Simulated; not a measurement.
SrO (rock salt, Fm-3m), LDA (plane waves, PAW), all energies at zero smearing, with the estimated change up to a 700 eV cutoff added, with one set of potentials and settings (totals compare only within such a set). Cell of 2 atoms (1 Sr, 1 O): -4002.838 eV.

| element | reference phase | E (eV/atom) |
|---|---|---|
| Sr | Fm-3m, 1 atoms in the cell | -3444.3169 |
| O | C2/m, 4 atoms in the cell, spin-polarised | -552.6518 |

Formation energy per atom, worked out: (-4002.838 − 1×(-3444.3169) − 1×(-552.6518))/2 = -2.935 eV/atom (-283 kJ per mol of atoms), at 0 K, without zero-point energy or fitted corrections.

Measured, for comparison: ΔH_f (eV/atom) -3.07 [room temperature; 298 K; as given in arXiv:1811.08952] against -2.93. The calculation is for a static lattice.

The cell was relaxed with LDA under the symmetry of its start; phonons on a q-mesh show no instability. The references are the lowest solids computed at this level, not always the standard phases (solids in place of the gases).

Potentials: the later of the program's two PAW sets.
